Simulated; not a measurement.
**Question.** Bi2Te3 in space group R-3m (No. 166; Bi on 6c, Te on 3a, Te on 6c) is relaxed with DFT-r²SCAN+D4 with PAW potentials. What lattice parameters of the conventional cell result?

**Answer.** a = 4.401 Å, c = 31.598 Å.

**Question.** Give the free coordinates with the occupied sites.

**Answer.** In one choice of origin and axes:

```json
[
 {"atom": "Bi", "site": "6c", "symmetry": "3m", "x": "0.0000", "y": "0.0000", "z": "0.3980"},
 {"atom": "Te", "site": "3a", "symmetry": "-3m", "x": "0.0000", "y": "0.0000", "z": "0.0000"},
 {"atom": "Te", "site": "6c", "symmetry": "3m", "x": "0.0000", "y": "0.0000", "z": "0.2146"}
]
```

**Question.** Is it a metal or does it have a gap at this level?

**Answer.** A gap of 0.74 eV, direct.

Measured, for comparison: a (Å) 4.386 [temperature not stated; as given in Xin Luo, Michael B. Sullivan, Su Ying Quek, Physical Review B (2012), arXiv:1308.1523] against 4.401; c (Å) 30.497 [temperature not stated; as given in Xin Luo, Michael B. Sullivan, Su Ying Quek, Physical Review B (2012), arXiv:1308.1523] against 31.598. The calculation is for a static lattice.

Symmetry was held in the r²SCAN+D4 relaxation. Spin–orbit coupling is left out wherever it is not named.

Potentials: the later of the program's two PAW sets.
